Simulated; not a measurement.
With the unnamed program at the LDA level (PAW), InAs in the zinc blende structure (F-43m) relaxes to a = 6.026 Å. In has 4 nearest neighbours from 2.61 Å (tetrahedral); As has 4 nearest neighbours from 2.61 Å (tetrahedral). Its formation energy from the elements is -0.21 eV/atom, with no fitted shifts.

Electronic character: no gap, with almost no states at the Fermi level (zero-gap or semimetallic).

An equation-of-state fit gives a bulk modulus of 60.0 GPa. The relaxed-ion elastic constants in GPa are C11 = 84.4, C12 = 47.9, C44 = 37.9. The elastic constants imply a Debye temperature near 244 K. The highest mode at Γ lies at 215 cm⁻¹.

Measured, for comparison: gap (eV) 0.44 [E0, Γ; static lattice; as given in arXiv:2302.06325] against 0.00 (no spin–orbit coupling); a (Å) 6.047 [static lattice; 0 K; as given in Daniel Mejia-Rodriguez, S. B. Trickey, Physical review. B. (2018), arXiv:1807.09216] against 6.026; B₀ (GPa) 58.6 [static lattice; 0 K; as given in Daniel Mejia-Rodriguez, S. B. Trickey, Physical review. B. (2018), arXiv:1807.09216] against 60.0. The calculation is for a static lattice.

The cell was relaxed with LDA under the symmetry of its start; of distortions, only those at the zone centre were tested. As this level gives no gap, shear constants depend on the k-mesh and smearing (Fermi–Dirac, 0.1 eV here). As this level gives no gap, phonon frequencies hold no LO–TO term and depend on the k-mesh and smearing (Fermi–Dirac, 0.1 eV here). The references are the lowest solids computed at this level, not always the standard phases. Scalar-relativistic: spin–orbit coupling is off unless named, which matters more the heavier the elements.

Potentials: the earlier of the program's two PAW sets. The files were generated under PBE; for other functionals the program regenerates the frozen cores, and for LDA and PBEsol the local potential too.
